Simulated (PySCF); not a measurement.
**CH2S (methanethial): levels of theory compared**

We compute a comparison of 6 runs (HF/3-21G, B3LYP/6-31G*, BHLYP/def2-TZVPP, M06-L/def2-TZVPP, revPBE/def2-TZVPP, wB97M-V/def2-TZVPP) of CH2S (methanethial). Input form: a Python script.

The calculation is run with PySCF 2.14.0.

1 further run of the same task is left out (set aside as unsound or not needed).

**What is known from experiment.**

Thioformaldehyde, $\mathrm{H_2CS}$: gas-phase measurements on the free molecule

The rotational constants of the ground vibrational state are the best established values. For the main isotopologue, made by pyrolysis of trimethylene sulfide, a combined fit of rotational and infrared data in Watson's S reduction gives $(B+C)/2 = 17175.74627 \pm 0.00015$ MHz, $(B-C)/4 = 261.624045 \pm 0.000017$ MHz and $A-(B+C)/2 = 274437.607 \pm 0.011$ MHz [2]. Uncertainties here and below are one standard deviation where they come from the fits. The separate constants are $A_0 = 291613.34$, $B_0 = 17698.994$ and $C_0 = 16652.498$ MHz [1].

For $\mathrm{H_2C^{34}S}$, $(B+C)/2$ is $16882.91166 \pm 0.00011$ MHz and $A-(B+C)/2$ is $274729.46 \pm 0.19$ MHz [2]. $\mathrm{H_2{}^{13}CS}$ has $B_0 = 16998.786$ and $C_0 = 16031.192$ MHz, and HDCS has $A_0 = 202715.3$, $B_0 = 16110.811$ and $C_0 = 14891.548$ MHz [1].

One shift is decisive when these constants are set beside a calculated geometry. The equilibrium constants are larger than the ground-state ones, by about 1 % in $A$ and about half a percent in $B$ and $C$, which is far more than the experimental uncertainty.

Four fundamentals of the main isotopologue come from the combined fit, which treats their upper states as interacting [2]:
- $\nu_4$ (out-of-plane bend): $990.182588 \pm 0.000019$ cm$^{-1}$
- $\nu_6$ ($\mathrm{CH_2}$ rock): $991.020207 \pm 0.000019$ cm$^{-1}$
- $\nu_3$ (C=S stretch): $1059.205183 \pm 0.000017$ cm$^{-1}$
- $\nu_2$ ($\mathrm{CH_2}$ bend): $1455.495737 \pm 0.000025$ cm$^{-1}$

The $\nu_4$ and $\nu_6$ levels lie only 0.84 cm$^{-1}$ apart, so a calculation can easily reverse their order.

The $\mathrm{CH_2}$ stretches, quoted from earlier infrared work, are at 2971.03 cm$^{-1}$ ($\nu_1$, symmetric) and 3024.62 cm$^{-1}$ ($\nu_5$, antisymmetric) [2]. Harmonic values for these two modes lie higher, by roughly 4 to 5 %.

Hyperfine structure in the rotational spectrum of $\mathrm{H_2C^{33}S}$ gives the $^{33}$S quadrupole coupling constants $\chi_{aa} = -11.889 \pm 0.012$, $\chi_{bb} = 49.967 \pm 0.016$ and $\chi_{cc} = -38.078 \pm 0.016$ MHz [1]. The tensor is traceless, so only two of the three are independent.

Two effective structures agree within their uncertainties. The $r_{I,\epsilon}$ fit to ground-state moments of inertia of several isotopologues gives $r(\mathrm{CS}) = 161.025 \pm 0.030$ pm, $r(\mathrm{CH}) = 109.246 \pm 0.021$ pm and an H–C–S angle of $121.562 \pm 0.012^\circ$ [1]. An earlier substitution structure, quoted in the same paper, has $161.08 \pm 0.09$ pm, $109.25 \pm 0.09$ pm and $121.57 \pm 0.03^\circ$ [1]. Neither is an equilibrium geometry.

The dipole moment, which lies along the $a$ axis, is 1.6491 D, a value that both papers take from earlier work [1][2].

The least secure value is $\nu_4$ of $\mathrm{H_2C^{34}S}$, $990.02140 \pm 0.00011$ cm$^{-1}$, obtained from Coriolis perturbations in the rotational spectrum [2]. The energies of the other three excited states were estimated and held fixed in that analysis [2]. The quoted uncertainty therefore depends on those estimates, and the true one is probably larger.

Sources

[1] "Laboratory spectroscopic study of isotopic thioformaldehyde, H$_{2}$CS, and determination of its equilibrium structure" (2018, arXiv:1812.01554)
[2] "Rotational spectroscopy of the thioformaldehyde isotopologues H$_2$CS and H$_2$C$^{34}$S in four interacting excited vibrational states and an account on the rotational spectrum of thioketene, H$_2$CCS" (2023, arXiv:2309.08992)

The runs below aren't set against these values.

## Step 1: The structure to begin with

The species is CH2S (4 atoms), meant as a singlet with charge 0. SMILES: `C=S`. Geometry: relaxed at PBE0-D4/def2-TZVP.

Bond lengths: C1–S2 1.599 Å, C1–H3 1.090 Å, C1–H4 1.090 Å. Angles: S2–C1–H3 122.2°, S2–C1–H4 122.2°, H3–C1–H4 115.6°.

## Step 2: The energy at HF/3-21G (run 1)

Contents of mol.xyz:

```xyz
4

C     -0.096100    -0.033540    -0.040190
S      1.308390     0.456540     0.547110
H     -0.972060    -0.177290     0.593080
H     -0.240220    -0.245710    -1.100000
```

Contents of job.py:

```python
# C=S
from pyscf import gto

system = gto.Mole()
system.atom = 'mol.xyz'
system.verbose = 3
system.spin = 0
system.basis = '3-21g'
system.max_memory = 1860
system.build()

calc0 = system.RHF()
calc0.conv_tol = 1e-10
calc0.kernel()
if not calc0.converged:
    calc0 = calc0.newton().run(calc0.mo_coeff, calc0.mo_occ)

e_tot = calc0.e_tot
print('E(%s) = %.9f' % ('HF', e_tot))
```

The run is started by

```
$ OMP_NUM_THREADS=1 python job.py
```

The program printed:

```text
converged SCF energy = -434.334634163206
E(HF) = -434.334634163
```

Wall time 0.8 s (1 thread of Arm Neoverse V1, shared host); peak memory 0.12 GiB.

## Step 3: The energy at B3LYP/6-31G(d) (spherical functions) (run 2)

Contents of job.py:

```python
from pyscf import gto, dft

mol = gto.M(
    atom='''
C       -0.096100      -0.033540      -0.040190
S        1.308390       0.456540       0.547110
H       -0.972060      -0.177290       0.593080
H       -0.240220      -0.245710      -1.100000
''',
    basis='6-31g*',
    verbose=4,
    charge=0,
    max_memory=1860,
)

myscf = dft.RKS(mol)
myscf.xc = 'b3lyp'
myscf.grids.level = 5
myscf.conv_tol = 1e-10
myscf.kernel()
if not myscf.converged:
    myscf = myscf.newton().run(myscf.mo_coeff, myscf.mo_occ)

energy = myscf.e_tot
print(f'total energy: {energy:.8f} hartree')
```

The run is started by

```
$ OMP_NUM_THREADS=1 python job.py
```

The program printed:

```text
PySCF version 2.14.0

[... 70 lines left out ...]
converged SCF energy = -437.458390857649
total energy: -437.45839086 hartree
```

It took 3.6 s on 1 thread of Arm Neoverse V1, shared host; peak memory 0.23 GiB.

Runs 3 to 5 aren't shown in full; the table further down has their settings and results.

## Step 4: A single-point energy at wB97M-V/def2-TZVPP (run 6)

Contents of run.py:

```python
from pyscf import gto, dft

mol = gto.M(
    atom='''
C     -0.096100    -0.033540    -0.040190
S      1.308390     0.456540     0.547110
H     -0.972060    -0.177290     0.593080
H     -0.240220    -0.245710    -1.100000
''',
    basis='def2-tzvpp',
    charge=0,
    max_memory=1860,
    spin=0,
    verbose=3,
)

mf = dft.RKS(mol, xc='wb97m-v')
mf.nlcgrids.level = 1
mf.grids.level = 5
mf.conv_tol = 1e-10
mf.kernel()
if not mf.converged:
    mf = mf.newton().run(mf.mo_coeff, mf.mo_occ)

energy = mf.e_tot
print(f'total energy: {energy:.8f} hartree')
```

The run is started by

```
$ OMP_NUM_THREADS=1 python run.py
```

The program printed:

```text
converged SCF energy = -437.445897364213
total energy: -437.44589736 hartree
```

It took 39 s on 1 thread of Arm Neoverse V1, shared host; peak memory 0.54 GiB.

## Step 5: The series

| run | level | integration grid | nlc grid | energy (Eh) | dipole moment (D) | HOMO energy (eV) | LUMO energy (eV) | wall time |
| --- | --- | --- | --- | --- | --- | --- | --- | --- |
| 1 | HF/3-21G | – | – | -434.334634 | 2.30 | -9.60 | 1.43 | 0.8 s |
| 2 | B3LYP/6-31G* (spherical functions) | 5 | – | -437.458391 | 1.86 | -6.33 | -2.50 | 3.6 s |
| 3 | BHLYP/def2-TZVPP | 5 | – | -437.460187 | 1.82 | -7.80 | -1.41 | 11 s |
| 4 | M06-L/def2-TZVPP | 5 | – | -437.476820 | 1.68 | -5.61 | -3.33 | 20 s |
| 5 | revPBE/def2-TZVPP | 5 | – | -437.409380 | 1.61 | -5.41 | -3.45 | 9 s |
| 6 | wB97M-V/def2-TZVPP | 5 | 1 | -437.445897 | 1.68 | -8.89 | -0.28 | 39 s |

## Step 6: Results

```
            quantity          value
 run 6: total energy  -437.44590 Eh
run 6: dipole moment         1.68 D
  run 6: HOMO energy       -8.89 eV
  run 6: LUMO energy       -0.28 eV
run 6: HOMO–LUMO gap        8.61 eV
```

**Reading.** The dipole moment (its size) runs from 1.61 D (revPBE/def2-TZVPP) to 2.30 D (HF/3-21G). The two ends differ in method and basis. The HOMO–LUMO gap runs from 1.96 eV (revPBE/def2-TZVPP) to 11.04 eV (HF/3-21G). Totals of different functionals can't be ranked against each other. All runs together took 83 s, the longest 39 s.
